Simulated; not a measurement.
# BH4 (doublet): one geometry, many settings at distance B1–H4 along a hydrogen transfer = 1.266 Å

Aim: run BH4 (doublet) at one geometry under a spread of methods and options, and see what each costs and gives.

Program: an electronic-structure code, Gaussian basis. Level of theory: the settings change from run to run. These are calculated values, not measurements.

4 further runs of the same task are left out: 4 that didn't finish.

### Step 1. What is computed

The geometry derives from fragments relaxed apart (PBE0/def2-TZVP) and kept rigid, so it is no stationary point. A hydrogen atom is moved between rigid fragments.

5 atoms, charge 0, spin multiplicity 2.

Atoms are counted from 1 here; the program's logs count them from 0.

Bond lengths: B1–H2 1.193 Å, B1–H3 1.193 Å, B1–H4 1.266 Å. Angles: H2–B1–H3 120.0°, H2–B1–H4 120.0°, H3–B1–H4 120.0°.

### Step 2. MRCISD+Q(5,6)/6-31G

in.yaml reads:

```yaml
crystal:
  periodic: [false, false, false]
  atoms:
    - {symbol: B, position_ang: [-0.171232, 0.000000, 0.000000]}
    - {symbol: H, position_ang: [-0.767965, 1.033571, 0.000000]}
    - {symbol: H, position_ang: [-0.767965, -1.033571, 0.000000]}
    - {symbol: H, position_ang: [1.094768, 0.000000, 0.000000]}
    - {symbol: H, position_ang: [2.277768, 0.000000, 0.000000]}
basis:
  gaussian: {orbitals: 6-31G}
magnetization: {spin_polarized: false, initial_magnetization: 1}
correlation: {method: fic_mrcisd_q, electrons: valence, active_space: {window: {electrons: 5, orbitals: 6}}}
```

Launch:

```sh
> dft run in.yaml --threads 1 --pin off --events-out ev --progress --plain --max-ram 2393MiB
```

Standard output:

```text
Functional definition: HF
  name "HF"
  cite "Fock, Z. Phys. 61, 126 (1930) doi:10.1007/BF01340294"
  parent pbe
  exchange = exact_x
  correlation = 0
254 factors; integrals over basis functions are off by at most 4.9e-4 eV
mean field evaluation 1: about -729.5702 eV, gradient 9.6e0 eV
mean field evaluation 2: about -729.5655 eV, gradient 9.5e0 eV
mean field evaluation 4: about -730.4962 eV, gradient 1.2e0 eV
mean field evaluation 8: about -730.5310 eV, gradient 1.1e-2 eV
mean field -730.53100077 eV, -26.8465191067 hartree, gradient 2.9e-6 eV, S^2 0.750000; 0 other end points of the search recorded, 0 dependent functions left out
reference -730.53100077 eV, -26.8465191067 hartree; 5, 4 occupied and 12, 13 virtual orbitals, 254 factors
state -731.54396983 eV, -26.8837450328 hartree
contracted CI cycle   1: correlation 0.00000000 eV, 0.0000000000 hartree, residual 7.65e0 eV
contracted CI cycle   2: correlation -1.10376295 eV, -0.0405625403 hartree, residual 1.49e0 eV
contracted CI cycle   3: correlation -1.14851600 eV, -0.0422071843 hartree, residual 3.76e-1 eV
contracted CI cycle   4: correlation -1.15139976 eV, -0.0423131608 hartree, residual 1.04e-1 eV
contracted CI cycle   5: correlation -1.15159196 eV, -0.0423202240 hartree, residual 3.61e-2 eV
contracted CI cycle   6: correlation -1.15162085 eV, -0.0423212855 hartree, residual 1.52e-2 eV
contracted CI cycle   7: correlation -1.15162655 eV, -0.0423214949 hartree, residual 6.17e-3 eV
contracted CI cycle   8: correlation -1.15162739 eV, -0.0423215258 hartree, residual 2.41e-3 eV
contracted CI cycle   9: correlation -1.15162750 eV, -0.0423215299 hartree, residual 8.42e-4 eV
state -731.54396983 eV, -26.8837450328 hartree; corrected -732.72520518 eV, -26.9271546313 hartree
state -731.38545234 eV, -26.8779196225 hartree
contracted CI cycle   1: correlation 0.00000000 eV, 0.0000000000 hartree, residual 8.04e0 eV
contracted CI cycle   2: correlation -1.22907682 eV, -0.0451677401 hartree, residual 1.78e0 eV
contracted CI cycle   3: correlation -1.29799037 eV, -0.0477002661 hartree, residual 5.17e-1 eV
contracted CI cycle   4: correlation -1.30399645 eV, -0.0479209857 hartree, residual 1.79e-1 eV
contracted CI cycle   5: correlation -1.30467345 eV, -0.0479458651 hartree, residual 6.96e-2 eV
contracted CI cycle   6: correlation -1.30480136 eV, -0.0479505656 hartree, residual 2.83e-2 eV
contracted CI cycle   7: correlation -1.30481623 eV, -0.0479511120 hartree, residual 9.08e-3 eV
contracted CI cycle   8: correlation -1.30481778 eV, -0.0479511688 hartree, residual 2.94e-3 eV
contracted CI cycle   9: correlation -1.30481792 eV, -0.0479511739 hartree, residual 8.54e-4 eV
state -731.38545234 eV, -26.8779196225 hartree; corrected -732.73209446 eV, -26.9274078078 hartree
state -731.38545234 eV, -26.8779196225 hartree; corrected -732.73209446 eV, -26.9274078078 hartree
the orbitals are reached from a further start. From the first start the search ends at -731.54396932 eV, -26.8837450142 hartree
WARN: the results are in doubt because another end's mean lies 0.159 eV lower, and its corrected mean 0.007 eV higher
Total energy: -732.73209446 eV, -26.9274078078 hartree
In doubt: another end's mean lies 0.159 eV lower, and its corrected mean 0.007 eV higher
```

It took 1.5 s on 1 thread of Intel Xeon Platinum 8488C, shared host.

From the report: 76 determinants; active occupations 1.98, 1.98, 1.00, 0.02, 0.02, 0.01. The program marks this result as in doubt; its last lines say why.

### Step 3. CASCI(7,5)/cc-pVDZ

in.yaml, as its differences from that of step 2:

```diff
@@ -9,4 +9,5 @@
 basis:
-  gaussian: {orbitals: 6-31G}
+  gaussian: {orbitals: cc-pVDZ, point_charges: [{charge: -1.00, position_ang: [6.346, -0.268, 0.021]}]}
 magnetization: {spin_polarized: false, initial_magnetization: 1}
-correlation: {method: fic_mrcisd_q, electrons: valence, active_space: {window: {electrons: 5, orbitals: 6}}}
+correlation: {active_space: {window: {electrons: 7, orbitals: 5}, fixed_orbitals: true, states: [{multiplicity: 2, weights: [1, 0.5, 1, 0.5]}, {multiplicity: 4, weights: [1]}]}}
+scf: {lower_state_search: off}
```

The command is unchanged.

Standard output:

```text
Functional definition: HF
  name "HF"
  cite "Fock, Z. Phys. 61, 126 (1930) doi:10.1007/BF01340294"
  parent pbe
  exchange = exact_x
  correlation = 0
these checks for a lower state are left out or cut short: stability, starts, cluster_reference, orbital_swaps, neighbouring_geometries, increment
605 factors; integrals over basis functions are off by at most 1.8e-7 eV
mean field evaluation 1: about -729.8709 eV, gradient 9.9e0 eV
mean field evaluation 2: about -729.8707 eV, gradient 9.9e0 eV
mean field evaluation 4: about -730.8585 eV, gradient 1.1e0 eV
mean field evaluation 8: about -730.8858 eV, gradient 4.9e-5 eV
mean field -730.88576146 eV, -26.8595563217 hartree, gradient 7.7e-7 eV, S^2 0.750000; 0 other end points of the search recorded, 0 dependent functions left out
reference -730.88576146 eV, -26.8595563217 hartree; 5, 4 occupied and 29, 30 virtual orbitals, 605 factors
state -730.95169281 eV, -26.8619792541 hartree
state -728.23499774 eV, -26.7621425517 hartree
state -724.36429550 eV, -26.6198968677 hartree
state -723.80700168 eV, -26.5994166976 hartree
state -724.64317627 eV, -26.6301455473 hartree
Total energy: -726.49504107 eV, -26.6982003234 hartree
Checks for a lower state left out: stability, starts, cluster_reference, orbital_swaps, neighbouring_geometries, increment
```

Run time: 0.18 s. Hardware: 1 thread of Intel Xeon Platinum 8488C, shared host.

From the report: 50 determinants; active occupations (of the averaged states) 2.00, 1.96, 1.38, 0.91, 0.75.

### Step 4. CCSDT(Q)/B on UHF/cc-pVDZ

in.yaml reads:

```yaml
crystal:
  periodic: [false, false, false]
  atoms:
    - {symbol: B, position_ang: [-0.171232, 0.000000, 0.000000]}
    - {symbol: H, position_ang: [-0.767965, 1.033571, 0.000000]}
    - {symbol: H, position_ang: [-0.767965, -1.033571, 0.000000]}
    - {symbol: H, position_ang: [1.094768, 0.000000, 0.000000]}
    - {symbol: H, position_ang: [2.277768, 0.000000, 0.000000]}
basis:
  gaussian: {orbitals: cc-pVDZ}
magnetization: {spin_polarized: true, initial_magnetization: 1}
correlation: {method: ccsdt_q_b, electrons: all}
```

Launched as before.

Standard output:

```text
Functional definition: HF
  name "HF"
  cite "Fock, Z. Phys. 61, 126 (1930) doi:10.1007/BF01340294"
  parent pbe
  exchange = exact_x
  correlation = 0
605 factors; integrals over basis functions are off by at most 1.9e-7 eV
mean field evaluation 1: about -729.9763 eV, gradient 8.5e0 eV
mean field evaluation 2: about -729.9761 eV, gradient 8.5e0 eV
mean field evaluation 4: about -731.0112 eV, gradient 1.1e0 eV
mean field evaluation 8: about -731.0437 eV, gradient 4.6e-2 eV
mean field evaluation 16: about -731.0378 eV, gradient 4.7e-1 eV
mean field evaluation 32: about -727.7423 eV, gradient 5.4e-1 eV
mean field -731.04374562 eV, -26.8653621322 hartree, gradient 2.5e-6 eV, S^2 0.761752; 3 other end points of the search recorded, 0 dependent functions left out
determinant -731.04374562 eV, -26.8653621322 hartree, with singles and doubles -734.48304761 eV, -26.9917541491 hartree
determinant -727.75361336 eV, -26.7444520020 hartree, with singles and doubles -731.91732545 eV, -26.8974655988 hartree
determinant -727.73481622 eV, -26.7437612197 hartree, with singles and doubles -731.93258212 eV, -26.8980262712 hartree
reference -731.04374562 eV, -26.8653621322 hartree; 5, 4 occupied and 29, 30 virtual orbitals, 605 factors
second order -2.71925098 eV of doubles, -0.00000000 eV of singles
cycle   1  -3.24391691 eV  change   -5.2e-1 eV  update   5.1e-2
cycle   2  -3.48957760 eV  change   -2.5e-1 eV  update   2.0e-2
cycle   3  -3.50114206 eV  change   -1.2e-2 eV  update   6.2e-3
cycle   4  -3.50468486 eV  change   -3.5e-3 eV  update   2.9e-3
cycle   5  -3.50444889 eV  change    2.4e-4 eV  update   1.3e-3
cycle   6  -3.50446559 eV  change   -1.7e-5 eV  update   4.1e-4
cycle   7  -3.50473102 eV  change   -2.7e-4 eV  update   1.4e-4
cycle   8  -3.50474662 eV  change   -1.6e-5 eV  update   5.0e-5
cycle   9  -3.50471029 eV  change    3.6e-5 eV  update   2.1e-5
cycle  10  -3.50471075 eV  change   -4.6e-7 eV  update   7.5e-6
cycle  11  -3.50471400 eV  change   -3.3e-6 eV  update   3.4e-6
cycle  12  -3.50471410 eV  change   -1.0e-7 eV  update   1.3e-6
cycle  13  -3.50471378 eV  change    3.2e-7 eV  update   6.0e-7
perturbative correction -0.00130195 eV, -0.0000478459 hartree
Total energy: -734.54976135 eV, -26.9942058339 hartree
```

It took 8 s on 1 thread of Intel Xeon Platinum 8488C, shared host.

From the report: ⟨S²⟩ of the determinant 0.762 (pure doublet: 0.75); correlation -3.5060 eV; T1 0.009; largest double amplitude 0.04.

### Step 5. CCSDT(Q)/B/6-31G

in.yaml, as its differences from that of step 4:

```diff
@@ -9,4 +9,7 @@
 basis:
-  gaussian: {orbitals: cc-pVDZ}
+  gaussian: {orbitals: 6-31G}
 magnetization: {spin_polarized: true, initial_magnetization: 1}
+hamiltonian: {xc: {name: r2SCAN}}
 correlation: {method: ccsdt_q_b, electrons: all}
+scf: {lower_state_search: off}
+output: {forces: true}
```

The command is unchanged.

Standard output:

```text
Functional definition: r2SCAN
  name "r2SCAN"
  cite "Furness, Kaplan, Ning, Perdew & Sun, J. Phys. Chem. Lett. 11, 8208 (2020) doi:10.1021/acs.jpclett.0c02405"
  cite "Furness, Kaplan, Ning, Perdew & Sun, J. Phys. Chem. Lett. 11, 9248 (2020) doi:10.1021/acs.jpclett.0c03077"
  parent r2scan
  parameter k0 = 0.174
  parameter k1 = 0.065
  parameter a1 = 4.9479
  exchange = r2scan_x(k0 = k0, k1 = k1, a1 = a1)
  correlation = r2scan_c
these checks for a lower state are left out or cut short: starts, cluster_reference, orbital_swaps, neighbouring_geometries, increment
384 factors; integrals over basis functions are off by at most 2.1e-7 eV
mean field evaluation 1: about -735.9823 eV, gradient 6.4e0 eV
mean field evaluation 2: about -735.9616 eV, gradient 6.5e0 eV
mean field evaluation 4: about -736.3445 eV, gradient 1.0e0 eV
mean field evaluation 8: about -736.3518 eV, gradient 4.9e-3 eV
mean field evaluation 16: about -736.3518 eV, gradient 6.7e-6 eV
mean field -736.35176088 eV, -27.0604280952 hartree, gradient 6.7e-6 eV, S^2 0.755112; 0 other end points of the search recorded, 0 dependent functions left out
reference -730.50033058 eV, -26.8453919978 hartree; 5, 4 occupied and 12, 13 virtual orbitals, 384 factors
second order -1.65420412 eV of doubles, -0.08201436 eV of singles
cycle   1  -2.08241489 eV  change   -3.5e-1 eV  update   4.3e-2
cycle   2  -2.25098414 eV  change   -1.7e-1 eV  update   1.7e-2
cycle   3  -2.25981107 eV  change   -8.8e-3 eV  update   4.4e-3
cycle   4  -2.26149699 eV  change   -1.7e-3 eV  update   1.6e-3
cycle   5  -2.26134707 eV  change    1.5e-4 eV  update   6.4e-4
cycle   6  -2.26152661 eV  change   -1.8e-4 eV  update   2.4e-4
cycle   7  -2.26161290 eV  change   -8.6e-5 eV  update   7.8e-5
cycle   8  -2.26161398 eV  change   -1.1e-6 eV  update   2.8e-5
cycle   9  -2.26161109 eV  change    2.9e-6 eV  update   8.8e-6
cycle  10  -2.26161374 eV  change   -2.6e-6 eV  update   2.6e-6
cycle  11  -2.26161371 eV  change    2.5e-8 eV  update   9.1e-7
perturbative correction -0.00064805 eV, -0.0000238153 hartree
the calculation of the forces begins
Total energy: -732.76259233 eV, -26.9285285840 hartree
Atom 0 at    -0.171232     0.000000     0.000000 Å, force     0.082909     0.000000     0.000000 eV/Å
Atom 1 at    -0.767965     1.033571     0.000000 Å, force    -0.064475     0.275582     0.000000 eV/Å
Atom 2 at    -0.767965    -1.033571     0.000000 Å, force    -0.064475    -0.275582    -0.000000 eV/Å
Atom 3 at     1.094768     0.000000     0.000000 Å, force    -0.990441    -0.000000     0.000000 eV/Å
Atom 4 at     2.277768     0.000000     0.000000 Å, force     1.036482     0.000000     0.000000 eV/Å
Dipole moment:    -0.134564     0.000000    -0.000000 e Å
Checks for a lower state left out: starts, cluster_reference, orbital_swaps, neighbouring_geometries, increment
```

Wall time 14 s (1 thread of Intel Xeon Platinum 8488C, shared host).

From the report: ⟨S²⟩ of the determinant 0.755 (pure doublet: 0.75); correlation -2.2623 eV; T1 0.013; largest double amplitude 0.05. The orbitals are Kohn-Sham ones, so correlation energy and T1 don't compare with those on Hartree-Fock orbitals.

### Step 6. All runs side by side

 † marks a result that the program doubts.

| level | correlated | functions | energy (eV) | time |
| --- | --- | --- | --- | --- |
| MRCISD+Q(5,6)/6-31G † | valence | 17 | -732.7321 | 1.5 s |
| CASCI(7,5)/cc-pVDZ (mean of several states, beside a point charge) |  | 34 | -726.4950 | 0.18 s |
| CCSDT(Q)/B on UHF/cc-pVDZ | all | 34 | -734.5498 | 8 s |
| CCSDT(Q)/B/6-31G (on r2SCAN orbitals) | all | 17 | -732.7626 | 14 s |

### Step 7. Outcome

| quantity | value |
| --- | --- |
| runs | 4 |
| quickest | CASCI(7,5)/cc-pVDZ (mean of several states, beside a point charge), 0.18 s |
| slowest | CCSDT(Q)/B/6-31G (on r2SCAN orbitals), 14 s |

Total energies in different bases, with other cores or another treatment of relativity can't be set against each other. CCSDT(Q)/B/6-31G (on r2SCAN orbitals) took 75 times as long as CASCI(7,5)/cc-pVDZ (mean of several states, beside a point charge); the jobs differ in more than the method.
